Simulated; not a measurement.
**LiMgH (singlet): PBE, BLYP, r2SCAN over a scan of the distance Li1–Mg2, cc-pVTZ**

How well do these functionals follow the top wave-function level for LiMgH (singlet) over a scan of the distance Li1–Mg2?

The runs use an electronic-structure code, Gaussian basis; cc-pVTZ, all electrons in the functionals.

The runs, in order: PBE, BLYP, r2SCAN, at 2.273 Å; 2.561 Å; 2.790 Å; 3.073 Å; 3.489 Å; 3.783 Å; 4.361 Å; 5.118 Å; 6.039 Å; 7.602 Å; 9.610 Å.

39 further runs of the same task are left out: 22 for a known fault of the program, 9 that didn't finish, 8 set aside as unsound or not needed. Runs told in other sessions of the task aren't counted.

## (1) The system

The geometry derives from a PBE0/def2-TZVP stationary point (not a proven minimum). One bond is set to the value named and the two fragments are kept rigid.

3 atoms, charge 0, spin multiplicity 1.

Atoms are counted from 1 here; the program's logs count them from 0.

Bond lengths: Mg2–H3 1.746 Å.

No dispersion term is added.

The geometry shown and the zero of energy belong to the point 2.790 Å. The yardstick, FCI, and other wave-function levels (R restricted, U unrestricted, valence and pair active spaces) come from earlier runs.

## (2) PBE, 2.273 Å

in.yaml

```yaml
crystal:
  periodic: [false, false, false]
  atoms:
    - {symbol: Li, position_ang: [0.000000, 0.000000, 2.097433]}
    - {symbol: Mg, position_ang: [0.000000, 0.000000, -0.175567]}
    - {symbol: H, position_ang: [0.000000, 0.000000, -1.921867]}
basis:
  gaussian: {orbitals: cc-pVTZ}
magnetization: {spin_polarized: true, initial_magnetization: 0}
hamiltonian: {xc: {name: PBE}}
output: {orbitals: {seedname: orbitals}}
```

On the command line:

```sh
> dft run in.yaml --threads 1 --pin off --events-out ev --progress --plain --max-ram 2393MiB
```

The log of the run, shortened:

```text
Functional definition: PBE
  name "PBE"
  cite "Perdew, Burke & Ernzerhof, Phys. Rev. Lett. 77, 3865 (1996) doi:10.1103/PhysRevLett.77.3865"
  parent pbe
[...]
462 factors; their error is unknown
[...]
mean field -5659.83040328 eV, -207.9949309498 hartree, gradient 1.2e-5 eV, S^2 0.000000; 2 other end points of the search recorded, 0 dependent functions left out
reference -5659.83044902 eV, -207.9949326305 hartree; 8, 8 occupied and 70, 70 virtual orbitals, 462 factors
Total energy: -5659.83044902 eV, -207.9949326305 hartree
```

Wall time 2.1 s (1 thread of Arm Neoverse V2, shared host).

From the report: ⟨S²⟩ of the determinant 0.000 (pure singlet: 0.00).

## (3) PBE, 2.561 Å

in.yaml

```yaml
crystal:
  periodic: [false, false, false]
  atoms:
    - {symbol: Li, position_ang: [0.000000, 0.000000, -2.289433]}
    - {symbol: Mg, position_ang: [0.000000, 0.000000, 0.271567]}
    - {symbol: H, position_ang: [0.000000, 0.000000, 2.017867]}
basis:
  gaussian: {orbitals: cc-pVTZ}
magnetization: {spin_polarized: true, initial_magnetization: 0}
hamiltonian: {xc: {name: PBE}}
output: {orbitals: {seedname: orbitals}}
```

The command is unchanged.

The log of the run, shortened:

```text
Functional definition: PBE
  name "PBE"
  cite "Perdew, Burke & Ernzerhof, Phys. Rev. Lett. 77, 3865 (1996) doi:10.1103/PhysRevLett.77.3865"
  parent pbe
[...]
462 factors; their error is unknown
[...]
mean field -5660.20908196 eV, -208.0088471346 hartree, gradient 8.5e-6 eV, S^2 0.000000; 2 other end points of the search recorded, 0 dependent functions left out
reference -5660.20912808 eV, -208.0088488293 hartree; 8, 8 occupied and 70, 70 virtual orbitals, 462 factors
Total energy: -5660.20912808 eV, -208.0088488293 hartree
```

Wall time 2.4 s (1 thread of Arm Neoverse V2, shared host).

From the report: ⟨S²⟩ of the determinant 0.000 (pure singlet: 0.00).

## (4) PBE, 2.790 Å

in.yaml

```yaml
crystal:
  periodic: [false, false, false]
  atoms:
    - {symbol: Li, position_ang: [0.000000, 0.000000, 2.442033]}
    - {symbol: Mg, position_ang: [0.000000, 0.000000, -0.347867]}
    - {symbol: H, position_ang: [0.000000, 0.000000, -2.094167]}
basis:
  gaussian: {orbitals: cc-pVTZ}
magnetization: {spin_polarized: true, initial_magnetization: 0}
hamiltonian: {xc: {name: PBE}}
output: {orbitals: {seedname: orbitals}}
```

Launched as before.

The log of the run, shortened:

```text
Functional definition: PBE
  name "PBE"
  cite "Perdew, Burke & Ernzerhof, Phys. Rev. Lett. 77, 3865 (1996) doi:10.1103/PhysRevLett.77.3865"
  parent pbe
[...]
462 factors; their error is unknown
[...]
mean field -5660.27763791 eV, -208.0113665191 hartree, gradient 8.7e-6 eV, S^2 0.000000; 2 other end points of the search recorded, 0 dependent functions left out
reference -5660.27768424 eV, -208.0113682218 hartree; 8, 8 occupied and 70, 70 virtual orbitals, 462 factors
Total energy: -5660.27768424 eV, -208.0113682218 hartree
```

Wall time 2.3 s (1 thread of Arm Neoverse V2, shared host).

From the report: ⟨S²⟩ of the determinant 0.000 (pure singlet: 0.00).

## (5) PBE, 3.073 Å

in.yaml

```yaml
crystal:
  periodic: [false, false, false]
  atoms:
    - {symbol: Li, position_ang: [0.000000, 0.000000, 2.630767]}
    - {symbol: Mg, position_ang: [0.000000, 0.000000, -0.442233]}
    - {symbol: H, position_ang: [0.000000, 0.000000, -2.188533]}
basis:
  gaussian: {orbitals: cc-pVTZ}
hamiltonian: {xc: {name: PBE}}
output: {orbitals: {seedname: orbitals}}
```

Same command.

The log of the run, shortened:

```text
Functional definition: PBE
  name "PBE"
  cite "Perdew, Burke & Ernzerhof, Phys. Rev. Lett. 77, 3865 (1996) doi:10.1103/PhysRevLett.77.3865"
  parent pbe
[...]
462 factors; their error is unknown
[...]
mean field -5660.20589602 eV, -208.0087300536 hartree, gradient 2.1e-5 eV, S^2 0.000000; 0 other end points of the search recorded, 0 dependent functions left out
reference -5660.20594269 eV, -208.0087317685 hartree; 8, 8 occupied and 70, 70 virtual orbitals, 462 factors
Total energy: -5660.20594269 eV, -208.0087317685 hartree
```

Wall time 0.99 s (1 thread of Arm Neoverse V2, shared host).

From 2.790 Å: +0.072 eV.

## (6) PBE, 3.489 Å

in.yaml

```yaml
crystal:
  periodic: [false, false, false]
  atoms:
    - {symbol: Li, position_ang: [0.000000, 0.000000, 2.908100]}
    - {symbol: Mg, position_ang: [0.000000, 0.000000, -0.580900]}
    - {symbol: H, position_ang: [0.000000, 0.000000, -2.327200]}
basis:
  gaussian: {orbitals: cc-pVTZ}
magnetization: {spin_polarized: true, initial_magnetization: 0}
hamiltonian: {xc: {name: PBE}}
output: {orbitals: {seedname: orbitals}}
```

Launched as before.

The log of the run, shortened:

```text
Functional definition: PBE
  name "PBE"
  cite "Perdew, Burke & Ernzerhof, Phys. Rev. Lett. 77, 3865 (1996) doi:10.1103/PhysRevLett.77.3865"
  parent pbe
[...]
462 factors; their error is unknown
[...]
mean field -5659.95313022 eV, -207.9994410814 hartree, gradient 1.7e-5 eV, S^2 0.000000; 4 other end points of the search recorded, 0 dependent functions left out
reference -5659.95317731 eV, -207.9994428119 hartree; 8, 8 occupied and 70, 70 virtual orbitals, 462 factors
Total energy: -5659.95317731 eV, -207.9994428119 hartree
```

Run time: 3.7 s. Hardware: 1 thread of Arm Neoverse V2, shared host.

From the report: ⟨S²⟩ of the determinant 0.000 (pure singlet: 0.00).

From 2.790 Å: +0.325 eV.

## (7) PBE, 3.783 Å

in.yaml

```yaml
crystal:
  periodic: [false, false, false]
  atoms:
    - {symbol: Li, position_ang: [0.000000, 0.000000, 3.104100]}
    - {symbol: Mg, position_ang: [0.000000, 0.000000, -0.678900]}
    - {symbol: H, position_ang: [0.000000, 0.000000, -2.425200]}
basis:
  gaussian: {orbitals: cc-pVTZ}
magnetization: {spin_polarized: true, initial_magnetization: 0}
hamiltonian: {xc: {name: PBE}}
output: {orbitals: {seedname: orbitals}}
```

The command is unchanged.

The log of the run, shortened:

```text
Functional definition: PBE
  name "PBE"
  cite "Perdew, Burke & Ernzerhof, Phys. Rev. Lett. 77, 3865 (1996) doi:10.1103/PhysRevLett.77.3865"
  parent pbe
[...]
462 factors; their error is unknown
[...]
mean field -5659.73996634 eV, -207.9916074536 hartree, gradient 4.5e-6 eV, S^2 0.000000; 4 other end points of the search recorded, 0 dependent functions left out
reference -5659.74001361 eV, -207.9916091907 hartree; 8, 8 occupied and 70, 70 virtual orbitals, 462 factors
Total energy: -5659.74001361 eV, -207.9916091907 hartree
```

Wall time 6.5 s (1 thread of Arm Neoverse V2, shared host).

From the report: ⟨S²⟩ of the determinant 0.000 (pure singlet: 0.00).

From 2.790 Å: +0.538 eV.

## (8) PBE, 4.361 Å

in.yaml

```yaml
crystal:
  periodic: [false, false, false]
  atoms:
    - {symbol: Li, position_ang: [0.000000, 0.000000, 3.489433]}
    - {symbol: Mg, position_ang: [0.000000, 0.000000, -0.871567]}
    - {symbol: H, position_ang: [0.000000, 0.000000, -2.617867]}
basis:
  gaussian: {orbitals: cc-pVTZ}
magnetization: {spin_polarized: true, initial_magnetization: 0}
hamiltonian: {xc: {name: PBE}}
output: {orbitals: {seedname: orbitals}}
```

The command is unchanged.

The log of the run, shortened:

```text
Functional definition: PBE
  name "PBE"
  cite "Perdew, Burke & Ernzerhof, Phys. Rev. Lett. 77, 3865 (1996) doi:10.1103/PhysRevLett.77.3865"
  parent pbe
[...]
462 factors; their error is unknown
[...]
mean field -5659.35909852 eV, -207.9776108191 hartree, gradient 1.1e-5 eV, S^2 0.269939; 6 other end points of the search recorded, 0 dependent functions left out
reference -5659.35914889 eV, -207.9776126703 hartree; 8, 8 occupied and 70, 70 virtual orbitals, 462 factors
Total energy: -5659.35914889 eV, -207.9776126703 hartree
```

Run time: 6 s. Hardware: 1 thread of Arm Neoverse V2, shared host.

From the report: ⟨S²⟩ of the determinant 0.270 (pure singlet: 0.00).

From 2.790 Å: +0.919 eV.

## (9) PBE, 5.118 Å

in.yaml

```yaml
crystal:
  periodic: [false, false, false]
  atoms:
    - {symbol: Li, position_ang: [0.000000, 0.000000, 3.994100]}
    - {symbol: Mg, position_ang: [0.000000, 0.000000, -1.123900]}
    - {symbol: H, position_ang: [0.000000, 0.000000, -2.870200]}
basis:
  gaussian: {orbitals: cc-pVTZ}
magnetization: {spin_polarized: true, initial_magnetization: 0}
hamiltonian: {xc: {name: PBE}}
output: {orbitals: {seedname: orbitals}}
```

Launched as before.

The log of the run, shortened:

```text
Functional definition: PBE
  name "PBE"
  cite "Perdew, Burke & Ernzerhof, Phys. Rev. Lett. 77, 3865 (1996) doi:10.1103/PhysRevLett.77.3865"
  parent pbe
[...]
462 factors; their error is unknown
[...]
mean field -5659.07087385 eV, -207.9670187581 hartree, gradient 2.8e-5 eV, S^2 0.694414; 5 other end points of the search recorded, 0 dependent functions left out
reference -5659.07092749 eV, -207.9670207293 hartree; 8, 8 occupied and 70, 70 virtual orbitals, 462 factors
Total energy: -5659.07092749 eV, -207.9670207293 hartree
```

It took 5.5 s on 1 thread of Arm Neoverse V2, shared host.

From the report: ⟨S²⟩ of the determinant 0.694 (pure singlet: 0.00). The determinant of PBE (⟨S²⟩ 0.69) is far from a pure spin state, so its energy mixes those of several spin states; that is harmless only where they are near-degenerate.

From 2.790 Å: +1.207 eV.

## (10) PBE, 6.039 Å

in.yaml

```yaml
crystal:
  periodic: [false, false, false]
  atoms:
    - {symbol: Li, position_ang: [0.000000, 0.000000, 4.608100]}
    - {symbol: Mg, position_ang: [0.000000, 0.000000, -1.430900]}
    - {symbol: H, position_ang: [0.000000, 0.000000, -3.177200]}
basis:
  gaussian: {orbitals: cc-pVTZ}
magnetization: {spin_polarized: true, initial_magnetization: 0}
hamiltonian: {xc: {name: PBE}}
output: {orbitals: {seedname: orbitals}}
```

Same command.

The log of the run, shortened:

```text
Functional definition: PBE
  name "PBE"
  cite "Perdew, Burke & Ernzerhof, Phys. Rev. Lett. 77, 3865 (1996) doi:10.1103/PhysRevLett.77.3865"
  parent pbe
[...]
462 factors; their error is unknown
[...]
mean field -5658.94003267 eV, -207.9622104334 hartree, gradient 2.1e-5 eV, S^2 0.913424; 6 other end points of the search recorded, 0 dependent functions left out
reference -5658.94008931 eV, -207.9622125148 hartree; 8, 8 occupied and 70, 70 virtual orbitals, 462 factors
Total energy: -5658.94008931 eV, -207.9622125148 hartree
```

It took 6 s on 1 thread of Arm Neoverse V2, shared host.

From the report: ⟨S²⟩ of the determinant 0.913 (pure singlet: 0.00). The determinant of PBE (⟨S²⟩ 0.91) is far from a pure spin state, so its energy mixes those of several spin states; that is harmless only where they are near-degenerate.

From 2.790 Å: +1.338 eV.

## (11) PBE, 7.602 Å

in.yaml

```yaml
crystal:
  periodic: [false, false, false]
  atoms:
    - {symbol: Li, position_ang: [0.000000, 0.000000, 5.650100]}
    - {symbol: Mg, position_ang: [0.000000, 0.000000, -1.951900]}
    - {symbol: H, position_ang: [0.000000, 0.000000, -3.698200]}
basis:
  gaussian: {orbitals: cc-pVTZ}
magnetization: {spin_polarized: true, initial_magnetization: 0}
hamiltonian: {xc: {name: PBE}}
output: {orbitals: {seedname: orbitals}}
```

Launched as before.

The log of the run, shortened:

```text
Functional definition: PBE
  name "PBE"
  cite "Perdew, Burke & Ernzerhof, Phys. Rev. Lett. 77, 3865 (1996) doi:10.1103/PhysRevLett.77.3865"
  parent pbe
[...]
462 factors; their error is unknown
[...]
mean field -5658.89898044 eV, -207.9607017918 hartree, gradient 2.7e-5 eV, S^2 0.994575; 4 other end points of the search recorded, 0 dependent functions left out
reference -5658.89904162 eV, -207.9607040401 hartree; 8, 8 occupied and 70, 70 virtual orbitals, 462 factors
Total energy: -5658.89904162 eV, -207.9607040401 hartree
```

Run time: 4.4 s. Hardware: 1 thread of Arm Neoverse V2, shared host.

From the report: ⟨S²⟩ of the determinant 0.995 (pure singlet: 0.00). The determinant of PBE (⟨S²⟩ 0.99) is far from a pure spin state, so its energy mixes those of several spin states; that is harmless only where they are near-degenerate.

From 2.790 Å: +1.379 eV.

## (12) PBE, 9.610 Å

in.yaml

```yaml
crystal:
  periodic: [false, false, false]
  atoms:
    - {symbol: Li, position_ang: [0.000000, 0.000000, 6.988767]}
    - {symbol: Mg, position_ang: [0.000000, 0.000000, -2.621233]}
    - {symbol: H, position_ang: [0.000000, 0.000000, -4.367533]}
basis:
  gaussian: {orbitals: cc-pVTZ}
magnetization: {spin_polarized: true, initial_magnetization: 0}
hamiltonian: {xc: {name: PBE}}
output: {orbitals: {seedname: orbitals}}
```

The command is unchanged.

The log of the run, shortened:

```text
Functional definition: PBE
  name "PBE"
  cite "Perdew, Burke & Ernzerhof, Phys. Rev. Lett. 77, 3865 (1996) doi:10.1103/PhysRevLett.77.3865"
  parent pbe
[...]
462 factors; their error is unknown
[...]
mean field -5658.89553242 eV, -207.9605750793 hartree, gradient 1.3e-5 eV, S^2 1.002491; 4 other end points of the search recorded, 0 dependent functions left out
reference -5658.89559889 eV, -207.9605775220 hartree; 8, 8 occupied and 70, 70 virtual orbitals, 462 factors
Total energy: -5658.89559889 eV, -207.9605775220 hartree
```

Run time: 3.9 s. Hardware: 1 thread of Arm Neoverse V2, shared host.

From the report: ⟨S²⟩ of the determinant 1.002 (pure singlet: 0.00). The determinant of PBE (⟨S²⟩ 1.00) is far from a pure spin state, so its energy mixes those of several spin states; that is harmless only where they are near-degenerate.

From 2.790 Å: +1.382 eV.

## (13) BLYP, 2.273 Å

in.yaml

```yaml
crystal:
  periodic: [false, false, false]
  atoms:
    - {symbol: Li, position_ang: [0.000000, 0.000000, 2.097433]}
    - {symbol: Mg, position_ang: [0.000000, 0.000000, -0.175567]}
    - {symbol: H, position_ang: [0.000000, 0.000000, -1.921867]}
basis:
  gaussian: {orbitals: cc-pVTZ}
magnetization: {spin_polarized: true, initial_magnetization: 0}
hamiltonian: {xc: {name: BLYP}}
```

The command is unchanged.

The log of the run, shortened:

```text
Functional definition: BLYP
  name "BLYP"
  cite "Becke, Phys. Rev. A 38, 3098 (1988) doi:10.1103/PhysRevA.38.3098"
  cite "Lee, Yang & Parr, Phys. Rev. B 37, 785 (1988) doi:10.1103/PhysRevB.37.785"
[...]
462 factors; their error is unknown
[...]
mean field -5664.01595140 eV, -208.1487470059 hartree, gradient 1.4e-5 eV, S^2 0.000000; 1 other end points of the search recorded, 0 dependent functions left out
reference -5664.01623093 eV, -208.1487572786 hartree; 8, 8 occupied and 70, 70 virtual orbitals, 462 factors
Total energy: -5664.01623093 eV, -208.1487572786 hartree
```

Run time: 2.1 s. Hardware: 1 thread of Arm Neoverse V2, shared host.

From the report: ⟨S²⟩ of the determinant 0.000 (pure singlet: 0.00).

(Continued in part 2 of 3.)
